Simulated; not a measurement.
In HSE06 (plane waves, PAW), CaSe in the rock salt structure (Fm-3m) relaxes to a = 5.942 Å. Ca has 6 nearest neighbours from 2.97 Å (octahedral); Se has 6 nearest neighbours from 2.97 Å (octahedral).

It is gapped at this level: 3.01 eV (indirect). The valence maximum lies at Γ and the conduction minimum at X (3 equivalent valleys). Gap from HSE06 with spin–orbit coupling: 2.86 eV (at the special points and the edges found without it).

An equation-of-state fit gives a bulk modulus of 50.7 GPa. Bader charges are Ca +1.51, Se -1.51 e.

Measured, for comparison: gap (eV) 3.85 [indirect; temperature not stated; as given in arXiv:2211.14644] against 3.01 (2.86 with spin–orbit coupling); a (Å) 5.916 [room temperature; as given in M J Lucero, T M Henderson, G E Scuseria, Journal of Physics Condensed Matter (2012), arXiv:1111.4515] against 5.942; B₀ (GPa) 51.0 [temperature not stated; as given in S. C. Rakesh Roshan, N. Yedukondalu, Rajmohan Muthaiah et al., ACS Applied Energy Materials (2021), arXiv:2110.13857] against 50.7. The calculation is for a static lattice.

Symmetry was held in the HSE06 relaxation. The hybrid was solved on a coarse mesh, the path and, where they were found, the r²SCAN edge points; its band edges are the extreme levels among these. Scalar-relativistic: spin–orbit coupling is off unless named, which matters more the heavier the elements.

Potentials: the later of the program's two PAW sets.
